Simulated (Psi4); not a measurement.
# C3H5Cl (SMILES C/C=C/Cl) at BHLYP/cc-pVDZ

What is the energy change on altering one bond length of C3H5Cl at BHLYP/cc-pVDZ? 

Program for the calculation: Psi4 1.11.

4 further runs of the same task are left out: 3 that didn't finish, 1 set aside as unsound or not needed.

**Experimental background.**

From NIST CCCBDB, for the gas: dipole moment 1.97 D.

How close the calculation comes is told below.

## Step 1: Starting point

C3H5Cl has 9 atoms, charge 0, and is taken as a singlet. SMILES: `C/C=C/Cl`. The coordinates come from a PBE0-D4/def2-TZVP relaxation.

Bond lengths: C1–C2 1.489 Å, C2–C3 1.323 Å, C3–Cl4 1.723 Å, C1–H5 1.094 Å, C1–H6 1.091 Å, C1–H7 1.094 Å, C2–H8 1.086 Å, C3–H9 1.083 Å. Some angles: C1–C2–C3 123.3°, C2–C3–Cl4 123.4°, C1–C2–H8 117.8°, C3–C2–H8 118.8°, C2–C1–H5 110.9°, C2–C1–H6 111.7°, C2–C1–H7 110.9°, C2–C3–H9 123.5°, Cl4–C3–H9 113.2°, H5–C1–H6 108.2°.

## Step 2: Energy and gradient at BHLYP/cc-pVDZ

calc.dat

```
memory 2.2 GB

molecule molecule1 {
  0 1
  C
  C 1 1.48922
  C 2 1.322655 1 123.34001
  Cl 3 1.7232 2 123.37609 1 -179.98205
  H 1 1.094235 2 110.86547 3 -120.75812
  H 1 1.091387 5 108.20675 2 -122.79293
  H 1 1.094238 6 108.2074 5 115.40913
  H 2 1.086352 3 118.84723 4 0.00673
  H 3 1.083335 2 123.468 8 179.99872
  units angstrom
  symmetry c1
}

set basis cc-pVDZ
set puream true
set e_convergence 1e-09
set d_convergence 1e-08
set scf_type pk
set dft_radial_points 99
set dft_spherical_points 590

e, wfn = gradient("bhhlyp", return_wfn=True)
oeprop(wfn, "QUADRUPOLE", "WIBERG_LOWDIN_INDICES", "MAYER_INDICES")
```

The run is started by

```bash
$ psi4 calc.dat calc.out -n 1
```

calc.out, cut to the lines that bear on the results:

```text
[...]
  Running in c1 symmetry.
[...]
  Nuclear repulsion =  142.331554977188631
[...]
  Multiplicity = 1
[...]
  Nalpha       = 20
  Nbeta        = 20
[...]
    Number of basis functions: 85
[...]
   @RKS iter   1:  -577.26449491611629   -2.69887e-01   6.42828e-03 DIIS/ADIIS
[...]
   @RKS iter  12:  -577.43759460725141   -1.02318e-12   2.00307e-09 DIIS
[...]
    Orbital Energies [Eh]
    ---------------------
    Doubly Occupied:
       1A   -102.802194     2A    -10.646957     3A    -10.610736
       4A    -10.603012     5A     -9.880365     6A     -7.531294
       7A     -7.524134     8A     -7.523900     9A     -0.988414
      10A     -0.896635    11A     -0.780288    12A     -0.654856
      13A     -0.540662    14A     -0.526428    15A     -0.492115
      16A     -0.451405    17A     -0.432579    18A     -0.418357
      19A     -0.366304    20A     -0.295081
[...]
  @RKS Final Energy:  -577.43759460725141
   => Energetics <=
    Nuclear Repulsion Energy =            142.3315549771886310
    One-Electron Energy =               -1074.4991368792261710
    Two-Electron Energy =                 378.6185380203448858
    DFT Exchange-Correlation Energy =     -23.8885507255587264
    Empirical Dispersion Energy =           0.0000000000000000
    VV10 Nonlocal Energy =                  0.0000000000000000
    Total Energy =                       -577.4375946072514125
[...]
  -Total Gradient:
     Atom            X                  Y                   Z
    ------   -----------------  -----------------  -----------------
       1       -0.000012751767    -0.000436329736     0.001539182267
       2        0.000014730188     0.001027448591    -0.002065877756
       3        0.000004197716    -0.000559082414     0.007715619267
       4       -0.000005341986    -0.000060117125    -0.008292691471
       5       -0.000641613073    -0.000331183170     0.000285893477
       6        0.000000288752     0.000743571426     0.000414188654
       7        0.000640854584    -0.000328625538     0.000279422895
       8       -0.000001120916    -0.000311921582    -0.000133404012
       9        0.000000743406     0.000255531231     0.000262034665
[...]
 Multipole Moments:
 ------------------------------------------------------------------------------------
     Multipole            Electronic (a.u.)      Nuclear  (a.u.)        Total (a.u.)
 ------------------------------------------------------------------------------------
 L = 1.  Multiply by 2.5417464519 to convert [e a0] to [Debye]
 Dipole X            :         -0.0011201            0.0011862            0.0000660
 Dipole Y            :         -2.4723462            2.6063708            0.1340245
 Dipole Z            :          9.5728636          -10.3389502           -0.7660866
 Magnitude           :                                                    0.7777218
 L = 2.  Multiply by 1.3450342976 to convert [e a0^2] to [Debye ang]
 Quadrupole XX       :        -30.0256269            5.5139567          -24.5116702
 Quadrupole XY       :         -0.0106722            0.0103118           -0.0003604
[...]
```

Wall time 44 s (1 thread of Intel Xeon Platinum 8259CL at 2.50GHz (Skylake/Cascade Lake), shared host); peak memory 1.5 GiB.

## Step 3: The distorted shape

c3h5cl.xyz

```xyz
9
C3H5Cl
C      0.595531     1.777162    -1.844744
C      0.501061     0.300762    -1.674174
C     -0.271700    -0.974230     0.824660
Cl    -0.380880    -2.682470     1.023190
H     -0.077979     2.122062    -2.635174
H      0.341011     2.306452    -0.924854
H      1.607301     2.071482    -2.139794
H      0.734431    -0.324478    -2.531364
H     -0.519780    -0.424080     1.724330
```

run.py

```python
import psi4

psi4.set_memory(2200000000)
psi4.set_num_threads(1)
psi4.core.set_output_file('c3h5cl.out', False)

with open('c3h5cl.xyz') as f:
    atoms = ''.join(f.readlines()[2:])
molecule = psi4.geometry('0 1\n' + atoms + 'symmetry c1')

psi4.set_options({
    'basis': 'cc-pVDZ',
    'puream': True,
    'e_convergence': 1e-09,
    'd_convergence': 1e-08,
    'scf_type': 'pk',
    'dft_radial_points': 99,
    'dft_spherical_points': 590,
})

energy_value, wavefunction = psi4.gradient("bhhlyp", molecule=molecule, return_wfn=True)
psi4.oeprop(wavefunction, "LOWDIN_CHARGES", "WIBERG_LOWDIN_INDICES", "MULLIKEN_CHARGES")
print('gradient / Eh bohr^-1')
print(energy_value.np.round(6))
print(f'energy = {wavefunction.energy():.10f} Eh')
```

The run is started by

```bash
$ python run.py
```

c3h5cl.out, cut to the lines that bear on the results:

```text
[...]
  Running in c1 symmetry.
[...]
  Nuclear repulsion =  116.206599073272599
[...]
  Multiplicity = 1
[...]
  Nalpha       = 20
  Nbeta        = 20
[...]
    Number of basis functions: 85
[...]
   @RKS iter   1:  -576.41659010855449   -2.41279e-01   1.05179e-02 DIIS/ADIIS
[...]
   @RKS iter  21:  -577.05783369763833   -2.84217e-12   2.59081e-09 DIIS
[...]
  @RKS Final Energy:  -577.05783369763833
   => Energetics <=
    Nuclear Repulsion Energy =            116.2065990732725993
    One-Electron Energy =               -1021.5791185729979134
    Two-Electron Energy =                 352.0527557203984657
    DFT Exchange-Correlation Energy =     -23.7380699183115738
    Empirical Dispersion Energy =           0.0000000000000000
    VV10 Nonlocal Energy =                  0.0000000000000000
    Total Energy =                       -577.0578336976384435
[...]
 Multipole Moments:
 ------------------------------------------------------------------------------------
     Multipole            Electronic (a.u.)      Nuclear  (a.u.)        Total (a.u.)
 ------------------------------------------------------------------------------------
 L = 1.  Multiply by 2.5417464519 to convert [e a0] to [Debye]
 Dipole X            :         -2.5206860            2.3687314           -0.1519546
 Dipole Y            :        -11.3939035           11.5575081            0.1636046
 Dipole Z            :          7.4160922           -6.8823517            0.5337405
 Magnitude           :                                                    0.5785634
[...]
  -Total Gradient:
     Atom            X                  Y                   Z
    ------   -----------------  -----------------  -----------------
       1        0.011146149380     0.013276975596    -0.036462570667
       2       -0.012520826247    -0.031646889561     0.039224485992
       3       -0.015813746126     0.003037283320     0.054131033869
       4        0.000858458062    -0.023649379315    -0.005321346567
       5        0.009002521549    -0.000413747828     0.000025011982
       6       -0.000288274219    -0.007478065893     0.000208706293
       7       -0.007594436940     0.000099395165    -0.004857858821
       8        0.009947311075     0.042122823825    -0.029497526329
       9        0.005262526350     0.004646074364    -0.017449324779
[...]
```

On the terminal:

```text
gradient / Eh bohr^-1
[[ 1.1146e-02  1.3277e-02 -3.6463e-02]
 [-1.2521e-02 -3.1647e-02  3.9224e-02]
 [-1.5814e-02  3.0370e-03  5.4131e-02]
 [ 8.5800e-04 -2.3649e-02 -5.3210e-03]
 [ 9.0030e-03 -4.1400e-04  2.5000e-05]
 [-2.8800e-04 -7.4780e-03  2.0900e-04]
 [-7.5940e-03  9.9000e-05 -4.8580e-03]
 [ 9.9470e-03  4.2123e-02 -2.9498e-02]
 [ 5.2630e-03  4.6460e-03 -1.7449e-02]]
energy = -577.0578336976 Eh
```

It took 42 s on 1 thread of Intel Xeon Platinum 8259CL at 2.50GHz (Skylake/Cascade Lake), shared host; peak memory 1.3 GiB.

## Step 4: What came out

At BHLYP/cc-pVDZ:

| quantity | value |
| --- | --- |
| first shape: total energy | -577.43759 Eh |
| first shape: dipole moment | 1.98 D |
| first shape: HOMO energy | -8.03 eV |
| first shape: LUMO energy | 1.53 eV |
| first shape: HOMO–LUMO gap | 9.56 eV |
| first shape: largest force on an atom | 0.426 eV/Å |
| distorted shape: total energy | -577.05783 Eh |
| distorted shape: dipole moment | 1.47 D |
| distorted shape: HOMO energy | -5.15 eV |
| distorted shape: LUMO energy | -2.08 eV |
| distorted shape: HOMO–LUMO gap | 3.07 eV |
| distorted shape: largest force on an atom | 2.904 eV/Å |
| energy change with the C2–C3 bond stretched from 1.323 to 2.910 Å | 10.334 eV |

One bond (distorted shape) is far stretched, which a spin-restricted single reference describes badly; a broken-symmetry solution may lie lower. With the C2–C3 bond stretched from 1.323 to 2.910 Å the energy rises by 10.33 eV (238 kcal/mol). The first shape isn't relaxed at this level, so the change isn't measured from a minimum. A restricted reference can't describe the breaking bond well at this length. The largest force (first shape) is 0.43 eV/Å: the shape isn't a stationary point for this species at this level. Experiment gives 1.97 D for the dipole moment (NIST CCCBDB), so the computed value is within 0.01 D.
